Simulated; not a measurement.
**BH4PS: a few dozen steps of dynamics**

Aim: follow BH4PS for 50 steps with a Langevin thermostat (500 K) and see how far bonds stretch and how energy moves between motion and potential.

Computed with an electronic-structure code, Gaussian basis. Level: revPBE/def2-SVP with D3(BJ) dispersion.

## (1) The relaxed structure

The geometry comes from an earlier relaxation with PBE0-D4 in a triple-zeta def2 set; it is a stationary point, not always the lowest conformer.

SMILES `PBS`, 7 atoms, charge 0, spin multiplicity 1.

Atoms are counted from 1 here; the program's logs count them from 0.

Bond lengths: P1–B2 1.891 Å, P1–H4 1.416 Å, P1–H5 1.415 Å, B2–S3 1.773 Å, B2–H6 1.194 Å, S3–H7 1.346 Å. Angles: B2–P1–H4 100.3°, B2–P1–H5 98.7°, H4–P1–H5 97.0°, P1–B2–S3 125.8°, P1–B2–H6 119.3°, S3–B2–H6 114.4°, B2–S3–H7 99.7°.

As a file:

```xyz
7
charge 0, multiplicity 1
P    -0.69736    0.33790   -1.10106
B     0.42057    0.51918    0.41366
S     1.57303   -0.69130    1.00420
H    -1.10136   -1.01183   -0.95898
H    -1.87088    0.92538   -0.57190
H     0.48253    1.57311    0.97060
H     1.25467   -1.72054    0.19779
```

## (2) The run

in.yaml reads:

```yaml
crystal:
  periodic: [false, false, false]
  atoms:
    - {symbol: P, position_ang: [-0.697364, 0.337898, -1.101059]}
    - {symbol: B, position_ang: [0.420569, 0.519180, 0.413661]}
    - {symbol: S, position_ang: [1.573026, -0.691304, 1.004200]}
    - {symbol: H, position_ang: [-1.101357, -1.011831, -0.958982]}
    - {symbol: H, position_ang: [-1.870877, 0.925381, -0.571904]}
    - {symbol: H, position_ang: [0.482532, 1.573113, 0.970599]}
    - {symbol: H, position_ang: [1.254671, -1.720537, 0.197786]}
basis:
  gaussian: {orbitals: def2-SVP}
hamiltonian: {xc: {name: revPBE}, dispersion: d3bj}
md: {timestep: 0.5 fs, n_steps: 50, ensemble: nvt_langevin, temperature: 500, initial_velocities: maxwell_boltzmann, friction: 0.01, seed: 829}
```

Started as:

```
$ dft run in.yaml --threads 2 --pin off --events-out ev --progress --plain --max-ram 4352MiB
```

What it wrote:

```text
Functional definition: revPBE
  name "revPBE"
  cite "Zhang & Yang, Phys. Rev. Lett. 80, 890 (1998) doi:10.1103/PhysRevLett.80.890"
  cite "Perdew, Burke & Ernzerhof, Phys. Rev. Lett. 77, 3865 (1996) doi:10.1103/PhysRevLett.77.3865"
  parameter kappa = 1.245
  parameter beta = 0.06672455060314922
  exchange = pbe_x(kappa = kappa, mu = beta*pi^2/3)
  correlation = pbe_c(beta = beta)
798 factors; their error is unknown
mean field evaluation 1: about -20852.9692 eV, gradient 2.6e1 eV
mean field evaluation 2: about -20849.7562 eV, gradient 3.9e1 eV
mean field evaluation 4: about -20855.4174 eV, gradient 1.1e0 eV
mean field evaluation 8: about -20855.3905 eV, gradient 1.9e-2 eV
mean field -20855.39048453 eV, -766.4214640150 hartree, gradient 1.6e-5 eV, S^2 0.000000; 0 other end points of the search recorded, 0 dependent functions left out
the calculation of the forces begins
reference -20855.39051952 eV, -766.4214653009 hartree; 20, 20 occupied and 50, 50 virtual orbitals, 798 factors
md step     0: t =     0.00 fs  T =   428.6 K  F+E_penalty+E_count = -20855.77639668 eV  E_kin = 0.387780 eV  (25 SCF iters)
these checks for a lower state are left out or cut short: starts, cluster_reference, orbital_swaps, neighbouring_geometries, increment
798 factors; their error is unknown
mean field evaluation 16: about -20855.4214 eV, gradient 1.0e0 eV
mean field -20855.39355730 eV, -766.4215769374 hartree, gradient 4.9e-5 eV, S^2 0.000000; 0 other end points of the search recorded, 0 dependent functions left out
the calculation of the forces begins
reference -20855.39359227 eV, -766.4215782224 hartree; 20, 20 occupied and 50, 50 virtual orbitals, 798 factors
md step     1: t =     0.50 fs  T =   443.2 K  F+E_penalty+E_count = -20855.77946102 eV  E_kin = 0.400980 eV  (25 SCF iters, 3 dispersion substeps)
these checks for a lower state are left out or cut short: starts, cluster_reference, orbital_swaps, neighbouring_geometries, increment
798 factors; their error is unknown
mean field -20855.38241993 eV, -766.4211676464 hartree, gradient 4.9e-5 eV, S^2 0.000000; 0 other end points of the search recorded, 0 dependent functions left out
the calculation of the forces begins
reference -20855.38245488 eV, -766.4211689308 hartree; 20, 20 occupied and 50, 50 virtual orbitals, 798 factors
md step     2: t =     1.00 fs  T =   418.6 K  F+E_penalty+E_count = -20855.76830737 eV  E_kin = 0.378722 eV  (25 SCF iters, 3 dispersion substeps)
[... from here on, the SCF cycles and remarks between the steps are left out ...]
md step     3: t =     1.50 fs  T =   406.8 K  F+E_penalty+E_count = -20855.74517892 eV  E_kin = 0.368094 eV  (25 SCF iters, 3 dispersion substeps)
md step     4: t =     2.00 fs  T =   367.2 K  F+E_penalty+E_count = -20855.71443945 eV  E_kin = 0.332290 eV  (25 SCF iters, 3 dispersion substeps)
md step     5: t =     2.50 fs  T =   296.2 K  F+E_penalty+E_count = -20855.68302319 eV  E_kin = 0.268009 eV  (24 SCF iters, 3 dispersion substeps)
md step     6: t =     3.00 fs  T =   259.9 K  F+E_penalty+E_count = -20855.65540735 eV  E_kin = 0.235173 eV  (25 SCF iters, 3 dispersion substeps)
md step     7: t =     3.50 fs  T =   233.8 K  F+E_penalty+E_count = -20855.63283818 eV  E_kin = 0.211535 eV  (26 SCF iters, 3 dispersion substeps)
md step     8: t =     4.00 fs  T =   211.8 K  F+E_penalty+E_count = -20855.61485903 eV  E_kin = 0.191653 eV  (26 SCF iters, 3 dispersion substeps)
md step     9: t =     4.50 fs  T =   197.5 K  F+E_penalty+E_count = -20855.60403907 eV  E_kin = 0.178745 eV  (26 SCF iters, 3 dispersion substeps)
md step    10: t =     5.00 fs  T =   217.2 K  F+E_penalty+E_count = -20855.60408687 eV  E_kin = 0.196529 eV  (26 SCF iters, 3 dispersion substeps)
md step    11: t =     5.50 fs  T =   210.1 K  F+E_penalty+E_count = -20855.61270760 eV  E_kin = 0.190139 eV  (25 SCF iters, 3 dispersion substeps)
md step    12: t =     6.00 fs  T =   215.3 K  F+E_penalty+E_count = -20855.62680167 eV  E_kin = 0.194806 eV  (26 SCF iters, 3 dispersion substeps)
md step    13: t =     6.50 fs  T =   231.4 K  F+E_penalty+E_count = -20855.64198139 eV  E_kin = 0.209383 eV  (26 SCF iters, 3 dispersion substeps)
md step    14: t =     7.00 fs  T =   266.7 K  F+E_penalty+E_count = -20855.65557420 eV  E_kin = 0.241351 eV  (26 SCF iters, 3 dispersion substeps)
md step    15: t =     7.50 fs  T =   254.3 K  F+E_penalty+E_count = -20855.66540035 eV  E_kin = 0.230083 eV  (26 SCF iters, 3 dispersion substeps)
md step    16: t =     8.00 fs  T =   245.2 K  F+E_penalty+E_count = -20855.66809414 eV  E_kin = 0.221896 eV  (26 SCF iters, 3 dispersion substeps)
md step    17: t =     8.50 fs  T =   251.1 K  F+E_penalty+E_count = -20855.66127093 eV  E_kin = 0.227186 eV  (26 SCF iters, 3 dispersion substeps)
md step    18: t =     9.00 fs  T =   238.8 K  F+E_penalty+E_count = -20855.64346164 eV  E_kin = 0.216032 eV  (25 SCF iters, 3 dispersion substeps)
md step    19: t =     9.50 fs  T =   226.0 K  F+E_penalty+E_count = -20855.61599120 eV  E_kin = 0.204449 eV  (25 SCF iters, 3 dispersion substeps)
md step    20: t =    10.00 fs  T =   200.7 K  F+E_penalty+E_count = -20855.58142285 eV  E_kin = 0.181628 eV  (24 SCF iters, 3 dispersion substeps)
md step    21: t =    10.50 fs  T =   177.7 K  F+E_penalty+E_count = -20855.54583956 eV  E_kin = 0.160829 eV  (26 SCF iters, 3 dispersion substeps)
md step    22: t =    11.00 fs  T =   129.7 K  F+E_penalty+E_count = -20855.51793114 eV  E_kin = 0.117350 eV  (25 SCF iters, 3 dispersion substeps)
md step    23: t =    11.50 fs  T =   125.4 K  F+E_penalty+E_count = -20855.50555720 eV  E_kin = 0.113443 eV  (25 SCF iters, 3 dispersion substeps)
md step    24: t =    12.00 fs  T =   137.0 K  F+E_penalty+E_count = -20855.51230274 eV  E_kin = 0.123997 eV  (26 SCF iters, 3 dispersion substeps)
md step    25: t =    12.50 fs  T =   175.1 K  F+E_penalty+E_count = -20855.53820825 eV  E_kin = 0.158463 eV  (26 SCF iters, 3 dispersion substeps)
md step    26: t =    13.00 fs  T =   217.1 K  F+E_penalty+E_count = -20855.57310646 eV  E_kin = 0.196444 eV  (26 SCF iters, 3 dispersion substeps)
md step    27: t =    13.50 fs  T =   227.7 K  F+E_penalty+E_count = -20855.60642624 eV  E_kin = 0.205989 eV  (25 SCF iters, 3 dispersion substeps)
md step    28: t =    14.00 fs  T =   249.2 K  F+E_penalty+E_count = -20855.63199096 eV  E_kin = 0.225508 eV  (24 SCF iters, 3 dispersion substeps)
md step    29: t =    14.50 fs  T =   272.8 K  F+E_penalty+E_count = -20855.64457683 eV  E_kin = 0.246869 eV  (25 SCF iters, 3 dispersion substeps)
md step    30: t =    15.00 fs  T =   250.9 K  F+E_penalty+E_count = -20855.64317473 eV  E_kin = 0.227024 eV  (25 SCF iters, 3 dispersion substeps)
md step    31: t =    15.50 fs  T =   239.2 K  F+E_penalty+E_count = -20855.62923797 eV  E_kin = 0.216474 eV  (25 SCF iters, 3 dispersion substeps)
md step    32: t =    16.00 fs  T =   206.4 K  F+E_penalty+E_count = -20855.60652260 eV  E_kin = 0.186796 eV  (24 SCF iters, 3 dispersion substeps)
md step    33: t =    16.50 fs  T =   175.4 K  F+E_penalty+E_count = -20855.58182268 eV  E_kin = 0.158719 eV  (26 SCF iters, 3 dispersion substeps)
md step    34: t =    17.00 fs  T =   164.7 K  F+E_penalty+E_count = -20855.56146996 eV  E_kin = 0.148990 eV  (26 SCF iters, 3 dispersion substeps)
md step    35: t =    17.50 fs  T =   151.7 K  F+E_penalty+E_count = -20855.54792887 eV  E_kin = 0.137242 eV  (25 SCF iters, 3 dispersion substeps)
md step    36: t =    18.00 fs  T =   150.0 K  F+E_penalty+E_count = -20855.54336226 eV  E_kin = 0.135736 eV  (25 SCF iters, 3 dispersion substeps)
md step    37: t =    18.50 fs  T =   137.7 K  F+E_penalty+E_count = -20855.54888736 eV  E_kin = 0.124618 eV  (26 SCF iters, 3 dispersion substeps)
md step    38: t =    19.00 fs  T =   177.0 K  F+E_penalty+E_count = -20855.56285695 eV  E_kin = 0.160184 eV  (26 SCF iters, 3 dispersion substeps)
md step    39: t =    19.50 fs  T =   179.3 K  F+E_penalty+E_count = -20855.57991556 eV  E_kin = 0.162191 eV  (25 SCF iters, 3 dispersion substeps)
md step    40: t =    20.00 fs  T =   199.4 K  F+E_penalty+E_count = -20855.59980241 eV  E_kin = 0.180383 eV  (26 SCF iters, 3 dispersion substeps)
md step    41: t =    20.50 fs  T =   232.5 K  F+E_penalty+E_count = -20855.62305854 eV  E_kin = 0.210378 eV  (26 SCF iters, 3 dispersion substeps)
md step    42: t =    21.00 fs  T =   255.3 K  F+E_penalty+E_count = -20855.64722855 eV  E_kin = 0.230982 eV  (25 SCF iters, 3 dispersion substeps)
md step    43: t =    21.50 fs  T =   270.0 K  F+E_penalty+E_count = -20855.66744624 eV  E_kin = 0.244341 eV  (26 SCF iters, 3 dispersion substeps)
md step    44: t =    22.00 fs  T =   279.8 K  F+E_penalty+E_count = -20855.67914117 eV  E_kin = 0.253159 eV  (26 SCF iters, 3 dispersion substeps)
md step    45: t =    22.50 fs  T =   287.2 K  F+E_penalty+E_count = -20855.68140734 eV  E_kin = 0.259879 eV  (26 SCF iters, 3 dispersion substeps)
md step    46: t =    23.00 fs  T =   295.2 K  F+E_penalty+E_count = -20855.67484211 eV  E_kin = 0.267136 eV  (25 SCF iters, 3 dispersion substeps)
md step    47: t =    23.50 fs  T =   287.1 K  F+E_penalty+E_count = -20855.66053706 eV  E_kin = 0.259739 eV  (25 SCF iters, 3 dispersion substeps)
md step    48: t =    24.00 fs  T =   279.3 K  F+E_penalty+E_count = -20855.64326185 eV  E_kin = 0.252676 eV  (25 SCF iters, 3 dispersion substeps)
md step    49: t =    24.50 fs  T =   240.4 K  F+E_penalty+E_count = -20855.62675369 eV  E_kin = 0.217502 eV  (26 SCF iters, 3 dispersion substeps)
these checks for a lower state are left out or cut short: starts, cluster_reference, orbital_swaps, neighbouring_geometries, increment
798 factors; their error is unknown
mean field -20855.23249966 eV, -766.4156581780 hartree, gradient 5.5e-5 eV, S^2 0.000000; 0 other end points of the search recorded, 0 dependent functions left out
the calculation of the forces begins
reference -20855.23253464 eV, -766.4156594635 hartree; 20, 20 occupied and 50, 50 virtual orbitals, 798 factors
798 factors; their error is unknown
mean field -20855.23249966 eV, -766.4156581780 hartree, gradient 5.5e-5 eV, S^2 0.000000; 1 other end points of the search recorded, 0 dependent functions left out
the calculation of the forces begins
reference -20855.23253464 eV, -766.4156594635 hartree; 20, 20 occupied and 50, 50 virtual orbitals, 798 factors
md step    50: t =    25.00 fs  T =   231.4 K  F+E_penalty+E_count = -20855.61443912 eV  E_kin = 0.209401 eV  (26 SCF iters, 3 dispersion substeps)
Total energy: -20855.61447410 eV, -766.4296954800 hartree
Atom 0 at    -0.701712     0.305929    -1.088469 Å, force    -0.950958     1.512642    -0.126883 eV/Å
Atom 1 at     0.344233     0.499437     0.455929 Å, force     0.119755    -1.260458    -0.652704 eV/Å
Atom 2 at     1.648286    -0.607197     0.959572 Å, force    -0.124125    -0.650406    -0.048657 eV/Å
Atom 3 at    -1.056748    -1.034463    -1.181134 Å, force    -0.240464    -0.967402     0.120662 eV/Å
Atom 4 at    -2.033791     0.880408    -0.719706 Å, force     1.007914    -0.483545    -0.183649 eV/Å
Atom 5 at     0.431306     1.516558     0.978035 Å, force    -0.090301     1.683507     0.768651 eV/Å
Atom 6 at     1.223076    -1.712436     0.254203 Å, force     0.278179     0.165661     0.122580 eV/Å
Dipole moment:    -0.157637    -0.234155    -0.024309 e Å
```

Run time: 73 s. Hardware: 2 threads of Intel Xeon at 2.50GHz, shared host.

## (3) Frames and traces

One row in 4; energies are counted from the first frame:

| time (fs) | T (K) | potential (meV) | P1–H4 (Å) |
| --- | --- | --- | --- |
| 0.0 | 429 | 0.0 | 1.416 |
| 2.0 | 367 | 62.0 | 1.484 |
| 4.0 | 212 | 161.5 | 1.527 |
| 6.0 | 215 | 149.6 | 1.518 |
| 8.0 | 245 | 108.3 | 1.456 |
| 10.0 | 201 | 195.0 | 1.383 |
| 12.0 | 137 | 264.1 | 1.349 |
| 14.0 | 249 | 144.4 | 1.389 |
| 16.0 | 206 | 169.9 | 1.461 |
| 18.0 | 150 | 233.0 | 1.513 |
| 20.0 | 199 | 176.6 | 1.513 |
| 22.0 | 280 | 97.3 | 1.471 |
| 24.0 | 279 | 133.1 | 1.416 |

Positions (Å) and forces (eV/Å) at 25.0 fs:

```xyz
7

P    -0.702    0.306   -1.088   -0.951    1.513   -0.127
B     0.344    0.499    0.456    0.120   -1.260   -0.653
S     1.648   -0.607    0.960   -0.124   -0.650   -0.049
H    -1.057   -1.034   -1.181   -0.240   -0.967    0.121
H    -2.034    0.880   -0.720    1.008   -0.484   -0.184
H     0.431    1.517    0.978   -0.090    1.684    0.769
H     1.223   -1.712    0.254    0.278    0.166    0.123
```

## (4) Results

| quantity | value |
| --- | --- |
| length | 50 steps of 0.5 fs |
| temperature, first and last frame | 429, 231 K |
| temperature, second half | mean 224 K, from 138 to 295 K |
| swing of the potential | 274 meV |
| range of P1–H4 | 1.349 to 1.531 Å |

The temperature starts at 429 K and ranges from 125 to 443 K; in so small a system it swings widely. The first value differs from the one set because the log counts other degrees of freedom than the draw of velocities did. P1–H4 swings most, by 0.18 Å; no bond breaks. A run of 25 fs gives no averages.
